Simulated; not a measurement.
**CHSi₂ (doublet): correlated methods under varied settings at a displaced geometry (v2)**

What do other methods and options give for CHSi₂ (doublet) at this geometry, and how long do they take?

Method: the settings change from run to run; program: unnamed code, Gaussian basis.

16 further runs of the same task are left out: 8 that didn't finish, 8 set aside as unsound or not needed. Runs told in other sessions of the task aren't counted.

### Step 1. The geometry

The geometry is a PBE0/def2-TZVP stationary point (not a proven minimum) with its atoms shifted at random (size 0.100 Å).

4 atoms, charge 0, spin multiplicity 2.

Atoms are counted from 1 here; the program's logs count them from 0.

Bond lengths: C1–Si2 1.747 Å, C1–Si3 1.729 Å, Si2–Si3 2.442 Å, Si2–H4 1.539 Å. Angles: Si2–C1–Si3 89.2°, C1–Si2–Si3 45.1°, C1–Si2–H4 120.1°, Si3–Si2–H4 164.1°, C1–Si3–Si2 45.7°.

### Step 2. MRCISD+Q(relaxed)(5,8)/STO-3G

Input file in.yaml:

```yaml
crystal:
  periodic: [false, false, false]
  atoms:
    - {symbol: C, position_ang: [0.102825, -1.012166, -0.028497]}
    - {symbol: Si, position_ang: [-0.062049, 0.240398, 1.178206]}
    - {symbol: Si, position_ang: [0.014571, 0.196061, -1.261857]}
    - {symbol: H, position_ang: [0.097680, -0.100551, 2.670467]}
basis:
  gaussian: {orbitals: STO-3G}
magnetization: {spin_polarized: false, initial_magnetization: 1}
correlation: {method: fic_mrcisd_q_relaxed, electrons: outside_noble_gas, active_space: {window: {electrons: 5, orbitals: 8}, states: [{multiplicity: 2, weights: [1, 1]}], root: 1}}
```

The run is started by

```bash
> dft run in.yaml --threads 1 --pin off --events-out ev --progress --plain --max-ram 2393MiB
```

The program printed, shortened:

```text
Functional definition: HF
  name "HF"
  cite "Fock, Z. Phys. 61, 126 (1930) doi:10.1007/BF01340294"
  parent pbe
[...]
432 factors; integrals over basis functions are off by at most 2.9e-8 eV
[...]
mean field -16570.28656042 eV, -608.9467993517 hartree, gradient 1.1e-6 eV, S^2 0.750000; 4 other end points of the search recorded, 0 dependent functions left out
reference -16570.28656042 eV, -608.9467993517 hartree; 18, 17 occupied and 6, 7 virtual orbitals, 432 factors
state -16572.49644651 eV, -609.0280111677 hartree
state -16570.69265488 eV, -608.9617230480 hartree
contracted CI cycle   1: correlation -0.00000000 eV, -0.0000000000 hartree, residual 1.01e1 eV
contracted CI cycle   2: correlation -2.47102411 eV, -0.0908084611 hartree, residual 2.85e0 eV
contracted CI cycle   3: correlation -2.68184522 eV, -0.0985559939 hartree, residual 1.35e0 eV
contracted CI cycle   4: correlation -2.72415565 eV, -0.1001108737 hartree, residual 5.67e-1 eV
contracted CI cycle   5: correlation -2.73256493 eV, -0.1004199091 hartree, residual 2.52e-1 eV
contracted CI cycle   6: correlation -2.73398202 eV, -0.1004719860 hartree, residual 1.15e-1 eV
contracted CI cycle   7: correlation -2.73433332 eV, -0.1004848962 hartree, residual 5.55e-2 eV
contracted CI cycle   8: correlation -2.73440858 eV, -0.1004876619 hartree, residual 2.69e-2 eV
contracted CI cycle   9: correlation -2.73442735 eV, -0.1004883517 hartree, residual 1.29e-2 eV
[...]
state -16572.49644651 eV, -609.0280111677 hartree; corrected -16575.46303787 eV, -609.1370313893 hartree
contracted CI cycle   1: correlation 0.00000000 eV, 0.0000000000 hartree, residual 1.00e1 eV
contracted CI cycle   2: correlation -2.39689420 eV, -0.0880842371 hartree, residual 3.00e0 eV
contracted CI cycle   3: correlation -2.62278500 eV, -0.0963855709 hartree, residual 1.56e0 eV
contracted CI cycle   4: correlation -2.68234325 eV, -0.0985742964 hartree, residual 6.68e-1 eV
contracted CI cycle   5: correlation -2.69473908 eV, -0.0990298346 hartree, residual 3.41e-1 eV
contracted CI cycle   6: correlation -2.69776160 eV, -0.0991409104 hartree, residual 1.81e-1 eV
contracted CI cycle   7: correlation -2.69879066 eV, -0.0991787274 hartree, residual 1.17e-1 eV
contracted CI cycle   8: correlation -2.69918965 eV, -0.0991933900 hartree, residual 6.60e-2 eV
contracted CI cycle   9: correlation -2.69932274 eV, -0.0991982811 hartree, residual 4.08e-2 eV
contracted CI cycle  10: correlation -2.69937382 eV, -0.0992001581 hartree, residual 2.30e-2 eV
contracted CI cycle  11: correlation -2.69938900 eV, -0.0992007160 hartree, residual 1.35e-2 eV
contracted CI cycle  12: correlation -2.69939397 eV, -0.0992008989 hartree, residual 6.89e-3 eV
contracted CI cycle  13: correlation -2.69939550 eV, -0.0992009548 hartree, residual 3.53e-3 eV
contracted CI cycle  14: correlation -2.69939590 eV, -0.0992009697 hartree, residual 1.98e-3 eV
contracted CI cycle  15: correlation -2.69939602 eV, -0.0992009741 hartree, residual 1.06e-3 eV
state -16570.69265488 eV, -608.9617230480 hartree; corrected -16573.63930931 eV, -609.0700106011 hartree
Total energy: -16573.63930931 eV, -609.0700106011 hartree
```

It took 7.5 s on 1 thread of Arm Neoverse V2, shared host; peak memory 0.26 GiB.

From the report: 1,568 determinants; active occupations (of the averaged states) 1.84, 1.82, 0.64, 0.52, 0.13, 0.05, 0.00, 0.00.

### Step 3. MP2 on UHF/6-31G*

Input file in.yaml:

```yaml
crystal:
  periodic: [false, false, false]
  atoms:
    - {symbol: C, position_ang: [0.102825, -1.012166, -0.028497]}
    - {symbol: Si, position_ang: [-0.062049, 0.240398, 1.178206]}
    - {symbol: Si, position_ang: [0.014571, 0.196061, -1.261857]}
    - {symbol: H, position_ang: [0.097680, -0.100551, 2.670467]}
basis:
  gaussian: {orbitals: "6-31G*"}
magnetization: {spin_polarized: true, initial_magnetization: 1}
hamiltonian: {pseudopotentials: {relativity: none}}
correlation: {method: mp2, electrons: valence}
```

The command is unchanged.

The program printed:

```text
Functional definition: HF
  name "HF"
  cite "Fock, Z. Phys. 61, 126 (1930) doi:10.1007/BF01340294"
  parent pbe
  exchange = exact_x
  correlation = 0
507 factors; integrals over basis functions are off by at most 9.8e-4 eV
mean field evaluation 1: about -16761.9174 eV, gradient 2.2e1 eV
mean field evaluation 2: about -16761.9623 eV, gradient 2.2e1 eV
mean field evaluation 4: about -16765.1515 eV, gradient 2.6e0 eV
mean field evaluation 8: about -16765.3641 eV, gradient 4.7e-1 eV
mean field evaluation 16: about -16765.3898 eV, gradient 2.9e-6 eV
mean field evaluation 32: about -16765.3616 eV, gradient 6.0e-1 eV
mean field -16765.38979718 eV, -616.1167110571 hartree, gradient 3.3e-6 eV, S^2 0.925376; 5 other end points of the search recorded, 0 dependent functions left out
11 core orbitals not correlated: weight in the atoms' cores, before any rotation towards them, 1.000 or more for the frozen orbitals, at most 0.000 for the correlated occupied ones
reference -16765.38979718 eV, -616.1167110571 hartree; 7, 6 occupied and 37, 38 virtual orbitals, 507 factors
second order -7.06165628 eV of doubles, -0.00000000 eV of singles
Total energy: -16772.45145346 eV, -616.3762221388 hartree
```

It took 0.75 s on 1 thread of Arm Neoverse V2, shared host.

From the report: ⟨S²⟩ of the determinant 0.925 (pure doublet: 0.75).

### Step 4. BCCD on UHF/cc-pVDZ

Edit in.yaml of step 3 so:

```diff
@@ -8,5 +8,7 @@
 basis:
-  gaussian: {orbitals: "6-31G*"}
+  gaussian: {orbitals: cc-pVDZ}
 magnetization: {spin_polarized: true, initial_magnetization: 1}
 hamiltonian: {pseudopotentials: {relativity: none}}
-correlation: {method: mp2, electrons: valence}
+correlation: {method: bccd, electrons: outside_noble_gas}
+scf: {lower_state_search: light}
+output: {forces: true}
```

Launched as before.

The program printed, shortened:

```text
Functional definition: HF
  name "HF"
  cite "Fock, Z. Phys. 61, 126 (1930) doi:10.1007/BF01340294"
  parent pbe
[...]
545 factors; integrals over basis functions are off by at most 1.1e-3 eV
[...]
mean field -16766.45297933 eV, -616.1557822805 hartree, gradient 2.3e-6 eV, S^2 0.926308; 3 other end points of the search recorded, 0 dependent functions left out
11 core orbitals not correlated: weight in the atoms' cores, before any rotation towards them, 1.000 or more for the frozen orbitals, at most 0.000 for the correlated occupied ones
reference -16766.45297933 eV, -616.1557822805 hartree; 7, 6 occupied and 37, 38 virtual orbitals, 545 factors
second order -7.40019931 eV of doubles, -0.00000000 eV of singles
cycle   1  -7.87461486 eV  change   -4.7e-1 eV  update   1.1e-1
[...]
cycle  22  -8.34804056 eV  change   -4.7e-7 eV  update   5.1e-7
[...]
Total energy: -16774.80101989 eV, -616.4625671125 hartree
Atom 0 at     0.102825    -1.012166    -0.028497 Å, force     0.051975    -0.709638     0.554304 eV/Å
Atom 1 at    -0.062049     0.240398     1.178206 Å, force     0.065841    -0.132621     1.100979 eV/Å
Atom 2 at     0.014571     0.196061    -1.261857 Å, force    -0.043884     0.667582    -1.287959 eV/Å
Atom 3 at     0.097680    -0.100551     2.670467 Å, force    -0.073932     0.174676    -0.367324 eV/Å
Dipole moment:    -0.029528     0.246208     0.060742 e Å
```

Run time: 8 s. Hardware: 1 thread of Arm Neoverse V2, shared host.

From the report: ⟨S²⟩ of the determinant 0.926 (pure doublet: 0.75); correlation -8.3480 eV; largest double amplitude 0.08.

### Step 5. CCSD on UHF/6-31G*

Edit in.yaml of step 4 so:

```diff
@@ -8,7 +8,6 @@
 basis:
-  gaussian: {orbitals: cc-pVDZ}
+  gaussian: {orbitals: "6-31G*"}
 magnetization: {spin_polarized: true, initial_magnetization: 1}
-hamiltonian: {pseudopotentials: {relativity: none}}
-correlation: {method: bccd, electrons: outside_noble_gas}
-scf: {lower_state_search: light}
+correlation: {method: ccsd, electrons: valence}
+accuracy: high
 output: {forces: true}
```

Same command.

The program printed, shortened:

```text
Functional definition: HF
  name "HF"
  cite "Fock, Z. Phys. 61, 126 (1930) doi:10.1007/BF01340294"
  parent pbe
[...]
1125 factors; integrals over basis functions are off by at most 3.6e-9 eV
[...]
mean field -16765.38985341 eV, -616.1167131235 hartree, gradient 4.3e-8 eV, S^2 0.925376; 5 other end points of the search recorded, 0 dependent functions left out
11 core orbitals not correlated: weight in the atoms' cores, before any rotation towards them, 1.000 or more for the frozen orbitals, at most 0.000 for the correlated occupied ones
reference -16765.38985341 eV, -616.1167131235 hartree; 7, 6 occupied and 37, 38 virtual orbitals, 1125 factors
second order -7.06170090 eV of doubles, -0.00000000 eV of singles
cycle   1  -7.42986408 eV  change   -3.7e-1 eV  update   1.1e-1
[...]
cycle  32  -8.00079719 eV  change   5.5e-10 eV  update   1.3e-9
[...]
Total energy: -16773.39065060 eV, -616.4107369969 hartree
Atom 0 at     0.102825    -1.012166    -0.028497 Å, force    -0.020610     0.007704     0.546423 eV/Å
Atom 1 at    -0.062049     0.240398     1.178206 Å, force     0.110764    -0.472645     0.510269 eV/Å
Atom 2 at     0.014571     0.196061    -1.261857 Å, force    -0.022024     0.307002    -0.669430 eV/Å
Atom 3 at     0.097680    -0.100551     2.670467 Å, force    -0.068130     0.157940    -0.387262 eV/Å
Dipole moment:    -0.023821     0.219725     0.069985 e Å
```

It took 18 s on 1 thread of Arm Neoverse V2, shared host; peak memory 0.28 GiB.

From the report: ⟨S²⟩ of the determinant 0.925 (pure doublet: 0.75); correlation -8.0008 eV; T1 0.043; largest double amplitude 0.08.

### Step 6. BCCD(T) on UHF/cc-pVDZ

Edit in.yaml of step 5 so:

```diff
@@ -8,6 +8,7 @@
 basis:
-  gaussian: {orbitals: "6-31G*"}
+  gaussian: {orbitals: cc-pVDZ}
 magnetization: {spin_polarized: true, initial_magnetization: 1}
-correlation: {method: ccsd, electrons: valence}
+correlation: {method: bccd_t, electrons: valence}
 accuracy: high
+scf: {lower_state_search: off}
 output: {forces: true}
```

The command is unchanged.

The program printed, shortened:

```text
Functional definition: HF
  name "HF"
  cite "Fock, Z. Phys. 61, 126 (1930) doi:10.1007/BF01340294"
  parent pbe
[...]
1201 factors; integrals over basis functions are off by at most 3.4e-9 eV
[...]
mean field -16766.45306286 eV, -616.1557853500 hartree, gradient 7.1e-8 eV, S^2 0.926307; 0 other end points of the search recorded, 0 dependent functions left out
11 core orbitals not correlated: weight in the atoms' cores, before any rotation towards them, 1.000 or more for the frozen orbitals, at most 0.000 for the correlated occupied ones
reference -16766.45306286 eV, -616.1557853500 hartree; 7, 6 occupied and 37, 38 virtual orbitals, 1201 factors
second order -7.40023691 eV of doubles, -0.00000000 eV of singles
cycle   1  -7.87462232 eV  change   -4.7e-1 eV  update   1.1e-1
[...]
cycle  36  -8.34804606 eV  change  -6.9e-10 eV  update   1.5e-9
perturbative correction -0.53548524 eV, -0.0196787195 hartree
[...]
Total energy: -16775.33659415 eV, -616.4822491034 hartree
Atom 0 at     0.102825    -1.012166    -0.028497 Å, force     0.084742    -1.052924     0.560466 eV/Å
Atom 1 at    -0.062049     0.240398     1.178206 Å, force     0.024391     0.052968     1.256389 eV/Å
Atom 2 at     0.014571     0.196061    -1.261857 Å, force    -0.049195     0.838053    -1.517704 eV/Å
Atom 3 at     0.097680    -0.100551     2.670467 Å, force    -0.059938     0.161903    -0.299151 eV/Å
Dipole moment:    -0.028575     0.232508     0.060936 e Å
Checks for a lower state left out: starts, cluster_reference, orbital_swaps, neighbouring_geometries, increment
```

It took 23 s on 1 thread of Arm Neoverse V2, shared host; peak memory 0.46 GiB.

From the report: ⟨S²⟩ of the determinant 0.926 (pure doublet: 0.75); correlation -8.8835 eV; largest double amplitude 0.08.

### Step 7. The runs in one table

| level | correlated | functions | energy (eV) | time |
| --- | --- | --- | --- | --- |
| MRCISD+Q(relaxed)(5,8)/STO-3G (excited root 1 of an average) | outside noble gas | 24 | -16573.6393 | 7.5 s |
| MP2 on UHF/6-31G* | valence | 55 | -16772.4515 | 0.75 s |
| BCCD on UHF/cc-pVDZ | outside noble gas | 55 | -16774.8010 | 8 s |
| CCSD on UHF/6-31G* | valence | 55 | -16773.3907 | 18 s |
| BCCD(T) on UHF/cc-pVDZ | valence | 55 | -16775.3366 | 23 s |

### Step 8. Outcome

| quantity | value |
| --- | --- |
| runs | 5 |
| quickest | MP2 on UHF/6-31G*, 0.75 s |
| slowest | BCCD(T) on UHF/cc-pVDZ, 23 s |

What this shows: Total energies in different bases, with other cores or another treatment of relativity can't be set against each other. BCCD(T) on UHF/cc-pVDZ took 31 times as long as MP2 on UHF/6-31G*; the jobs differ in more than the method.
